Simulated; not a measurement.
# BNH (doublet): wave-function methods side by side at distance B1–H3 = 1.865 Å, 6-31G, part 2 of 2

Gaussian basis; 6-31G, core rule «outside noble gas», up to 2 orbitals frozen.

## 12. CASSCF and NEVPT2, 3 electrons in 3 orbitals

Input file in.yaml:

```yaml
crystal:
  periodic: [false, false, false]
  atoms:
    - {symbol: B, position_ang: [0.000000, 0.000000, -0.186446]}
    - {symbol: N, position_ang: [0.000000, 0.000000, -1.492108]}
    - {symbol: H, position_ang: [0.000000, 0.000000, 1.678554]}
basis:
  gaussian: {orbitals: 6-31G}
magnetization: {spin_polarized: false, initial_magnetization: 1}
correlation: {method: sc_nevpt2, electrons: outside_noble_gas, active_space: {window: {electrons: 3, orbitals: 3}}}
```

The run is started by

```
dft run in.yaml --threads 1 --pin off --events-out ev --progress --plain --max-ram 2393MiB
```

The program printed, cut to the lines that bear on the results:

```text
Functional definition: HF
  name "HF"
  cite "Fock, Z. Phys. 61, 126 (1930) doi:10.1007/BF01340294"
  parent pbe
[...]
290 factors; integrals over basis functions are off by at most 1.9e-4 eV
[...]
mean field -2162.97616032 eV, -79.4879077738 hartree, gradient 3.1e-6 eV, S^2 0.750000; 11 other end points of the search recorded, 0 dependent functions left out
reference -2162.97616032 eV, -79.4879077738 hartree; 7, 6 occupied and 13, 14 virtual orbitals, 290 factors
state -2164.00299525 eV, -79.5256432616 hartree
state -2164.00299525 eV, -79.5256432616 hartree; corrected -2167.43823604 eV, -79.6518860321 hartree
state -2163.75519259 eV, -79.5165366819 hartree
state -2163.75519259 eV, -79.5165366819 hartree; corrected -2167.09149608 eV, -79.6391435734 hartree
state -2164.00299525 eV, -79.5256432616 hartree; corrected -2167.43823604 eV, -79.6518860321 hartree
[...]
Total energy: -2167.43823604 eV, -79.6518860321 hartree
```

Wall time 0.66 s (1 thread of Intel Xeon at 2.80GHz, shared host).

From the report: 5 determinants; active occupations 1.88, 1.00, 0.12.

## 13. CASSCF and MRCISD+Q, 9 electrons in 9 orbitals

Edit in.yaml of step 12 so:

```diff
@@ -9,2 +9,2 @@
 magnetization: {spin_polarized: false, initial_magnetization: 1}
-correlation: {method: sc_nevpt2, electrons: outside_noble_gas, active_space: {window: {electrons: 3, orbitals: 3}}}
+correlation: {method: fic_mrcisd_q, electrons: outside_noble_gas, active_space: {window: {electrons: 9, orbitals: 9}, shells: [{species: B, l: s, shell: 2}, {species: B, l: p, shell: 2}, {species: H, l: s, shell: 1}, {species: "N", l: s, shell: 2}, {species: "N", l: p, shell: 2}]}}
```

Same command.

The program printed, cut to the lines that bear on the results:

```text
Functional definition: HF
  name "HF"
  cite "Fock, Z. Phys. 61, 126 (1930) doi:10.1007/BF01340294"
  parent pbe
[...]
451 factors; integrals over basis functions are off by at most 8.7e-8 eV
[...]
mean field -2162.97622878 eV, -79.4879102897 hartree, gradient 3.1e-6 eV, S^2 0.750000; 11 other end points of the search recorded, 0 dependent functions left out
reference -2162.97622878 eV, -79.4879102897 hartree; 7, 6 occupied and 13, 14 virtual orbitals, 451 factors
state -2166.68231203 eV, -79.6241063372 hartree
contracted CI cycle   1: correlation 0.00000000 eV, 0.0000000000 hartree, residual 9.34e0 eV
contracted CI cycle   2: correlation -1.24720926 eV, -0.0458340949 hartree, residual 1.96e0 eV
contracted CI cycle   3: correlation -1.30088039 eV, -0.0478064727 hartree, residual 4.37e-1 eV
contracted CI cycle   4: correlation -1.30372588 eV, -0.0479110426 hartree, residual 1.11e-1 eV
contracted CI cycle   5: correlation -1.30389898 eV, -0.0479174039 hartree, residual 2.91e-2 eV
contracted CI cycle   6: correlation -1.30391106 eV, -0.0479178478 hartree, residual 7.03e-3 eV
contracted CI cycle   7: correlation -1.30391175 eV, -0.0479178731 hartree, residual 1.45e-3 eV
state -2166.68231203 eV, -79.6241063372 hartree; corrected -2168.01559404 eV, -79.6731035471 hartree
Total energy: -2168.01559404 eV, -79.6731035471 hartree
Checks for a lower state left out: starts, orbital_swaps
```

It took 5 s on 1 thread of Intel Xeon at 2.80GHz, shared host; peak memory 0.33 GiB.

From the report: 3,960 determinants; active occupations 1.99, 1.97, 1.93, 1.87, 0.98, 0.13, 0.07, 0.03, 0.02.

## 14. CASSCF and NEVPT2, 9 electrons in 9 orbitals

Input file in.yaml:

```yaml
crystal:
  periodic: [false, false, false]
  atoms:
    - {symbol: B, position_ang: [0.000000, 0.000000, -0.186446]}
    - {symbol: N, position_ang: [0.000000, 0.000000, -1.492108]}
    - {symbol: H, position_ang: [0.000000, 0.000000, 1.678554]}
basis:
  gaussian: {orbitals: 6-31G}
magnetization: {spin_polarized: false, initial_magnetization: 1}
correlation: {method: sc_nevpt2, electrons: outside_noble_gas, active_space: {window: {electrons: 9, orbitals: 9}, shells: [{species: B, l: s, shell: 2}, {species: B, l: p, shell: 2}, {species: H, l: s, shell: 1}, {species: "N", l: s, shell: 2}, {species: "N", l: p, shell: 2}]}}
```

Launched as before.

The program printed, cut to the lines that bear on the results:

```text
Functional definition: HF
  name "HF"
  cite "Fock, Z. Phys. 61, 126 (1930) doi:10.1007/BF01340294"
  parent pbe
[...]
451 factors; integrals over basis functions are off by at most 8.7e-8 eV
[...]
mean field -2162.97622878 eV, -79.4879102897 hartree, gradient 3.1e-6 eV, S^2 0.750000; 11 other end points of the search recorded, 0 dependent functions left out
reference -2162.97622878 eV, -79.4879102897 hartree; 7, 6 occupied and 13, 14 virtual orbitals, 451 factors
state -2166.68231203 eV, -79.6241063372 hartree
state -2166.68231203 eV, -79.6241063372 hartree; corrected -2167.69067598 eV, -79.6611630289 hartree
Total energy: -2167.69067598 eV, -79.6611630289 hartree
Checks for a lower state left out: starts, orbital_swaps
```

Run time: 3.2 s. Hardware: 1 thread of Intel Xeon at 2.80GHz, shared host.

From the report: 3,960 determinants; active occupations 1.99, 1.97, 1.93, 1.87, 0.98, 0.13, 0.07, 0.03, 0.02.

## 15. Full CI

Input file in.yaml:

```yaml
crystal:
  periodic: [false, false, false]
  atoms:
    - {symbol: B, position_ang: [0.000000, 0.000000, -0.186446]}
    - {symbol: N, position_ang: [0.000000, 0.000000, -1.492108]}
    - {symbol: H, position_ang: [0.000000, 0.000000, 1.678554]}
basis:
  gaussian: {orbitals: 6-31G}
magnetization: {spin_polarized: false, initial_magnetization: 1}
correlation: {method: fci, electrons: outside_noble_gas}
```

Same command.

The program printed, cut to the lines that bear on the results:

```text
Functional definition: HF
  name "HF"
  cite "Fock, Z. Phys. 61, 126 (1930) doi:10.1007/BF01340294"
  parent pbe
[...]
451 factors; integrals over basis functions are off by at most 8.7e-8 eV
[...]
mean field -2162.97622878 eV, -79.4879102897 hartree, gradient 3.1e-6 eV, S^2 0.750000; 11 other end points of the search recorded, 0 dependent functions left out
[...]
determinant -2162.97622878 eV, -79.4879102897 hartree, with singles and doubles -2167.80474650 eV, -79.6653550430 hartree
determinant -2161.79312536 eV, -79.4444320411 hartree, with singles and doubles -2167.22635642 eV, -79.6440995996 hartree
2 core orbitals not correlated: weight in the atoms' cores, before any rotation towards them, 1.000 or more for the frozen orbitals, at most 0.000 for the correlated occupied ones
reference -2162.97622878 eV, -79.4879102897 hartree; 5, 4 occupied and 13, 14 virtual orbitals, 451 factors
state -2168.03040098 eV, -79.6736476924 hartree
Total energy: -2168.03040098 eV, -79.6736476924 hartree
```

Run time: 1.7 min. Hardware: 1 thread of Intel Xeon at 2.80GHz, shared host; peak memory 0.87 GiB.

From the report: 6,554,240 determinants, symmetry B1.

## 16. How many determinants matter

Natural occupations of the FCI state about the gap (report; correlated orbitals 1 to 10): 1.979, 1.959, 1.914, 1.869, 0.979, 0.131, 0.081, 0.035, 0.020, 0.013. The count of effectively unpaired electrons, Σ n²(2 − n)², is 1.19; a single determinant of this spin has 1.

## 17. Misses and costs

The yardstick is full CI for this spin, exact in this basis with these frozen cores. Rows without a time are mean-field rows or come out of runs for another level: lower rungs of the coupled-cluster runs, CASSCF and MRCISD of the multireference runs, or the Hartree-Fock search.

Differences are taken before rounding.

| method | energy from the lowest ROHF (meV) | from FCI (meV) | time |
| --- | --- | --- | --- |
| ROHF | 0.0 | +5054.2 |  |
| UHF | -144.6 | +4909.6 |  |
| RMP2 | -4108.6 | +945.7 |  |
| UMP2 | -3934.7 | +1119.5 |  |
| CISD | -4465.2 | +589.0 | 0.66 s |
| RCCSD | -4831.0 | +223.3 |  |
| UCCSD | -4818.5 | +235.7 |  |
| RCCSD(T) | -5006.9 | +47.3 | 0.99 s |
| UCCSD(T) | -4995.7 | +58.5 | 1.9 s |
| BCCD(T) | -5004.7 | +49.6 | 1.1 s |
| RCCSDT | -5040.4 | +13.8 |  |
| UCCSDT | -5041.0 | +13.3 |  |
| CISDTQ | -5019.4 | +34.8 | 7.5 s |
| RCCSDT(Q) | -5053.2 | +1.0 | 3.7 s |
| UCCSDT(Q) | -5057.6 | -3.3 | 4.6 s |
| RCCSDTQ | -5053.7 | +0.6 | 45 s |
| CASSCF pair | -1026.8 | +4027.4 |  |
| NEVPT2 pair | -4462.1 | +592.2 | 0.66 s |
| MRCISD pair | -4693.0 | +361.2 |  |
| MRCISD+Q pair | -4999.8 | +54.4 | 1.1 s |
| CASSCF valence | -3706.2 | +1348.1 |  |
| NEVPT2 valence | -4714.5 | +339.7 | 3.2 s |
| MRCISD valence | -5010.1 | +44.2 |  |
| MRCISD+Q valence | -5039.4 | +14.8 | 5 s |
| FCI | -5054.2 | 0 | 1.7 min |

Among the levels timed on like hardware and quicker than the yardstick, those that no quicker one beats, quickest first: CISD (0.66 s, +589.0 meV); RCCSD(T) (0.99 s, +47.3 meV); RCCSDT(Q) (3.7 s, +1.0 meV); RCCSDTQ (45 s, +0.6 meV).

## 18. What came out

What follows sums up all 2 parts.

```
                         quantity                                                                    value
          FCI from the ROHF energy                                                               -5.0542 eV
                    RMP2 from FCI                                                               +945.7 meV
                    UMP2 from FCI                                                              +1119.5 meV
                   RCCSD from FCI                                                               +223.3 meV
                RCCSD(T) from FCI                                                                +47.3 meV
                UCCSD(T) from FCI                                                                +58.5 meV
               RCCSDT(Q) from FCI                                                                 +1.0 meV
               UCCSDT(Q) from FCI                                                                 -3.3 meV
             NEVPT2 pair from FCI                                                               +592.2 meV
           MRCISD+Q pair from FCI                                                                +54.4 meV
          NEVPT2 valence from FCI                                                               +339.7 meV
levels within 1 kcal/mol (43 meV)  RCCSDT, UCCSDT, CISDTQ, RCCSDT(Q), UCCSDT(Q), RCCSDTQ, MRCISD+Q valence
                    T1 diagnostic                                                                    0.027
   effectively unpaired electrons                                                                     1.19
```

What this shows: RCCSD(T) misses by +47.3 meV, 0.9 % of the correlation energy. UCCSDT(Q) falls below full CI: unrestricted runs freeze a spin-polarised core, another one than full CI's, and coupled cluster isn't variational. One determinant dominates. Of the multireference levels listed MRCISD+Q valence comes nearest in total energy (+14.8 meV), which doesn't show that its space is the better one. These misses are within one basis, not against nature; the frozen cores of restricted and unrestricted runs differ, which can shift their rows.

Levels on UHF freeze UHF's core orbitals, full CI those of ROHF, so the U rows can settle a little off it for that reason alone.

With open shells the CI space here admits some higher excitations, so it is larger than plain CISD.

For cost: RCCSDTQ gets within 0.6 meV in 45 s, where FCI took 1.7 min; the quickest level in the cost chart, CISD, takes 0.66 s and misses by 589.0 meV.
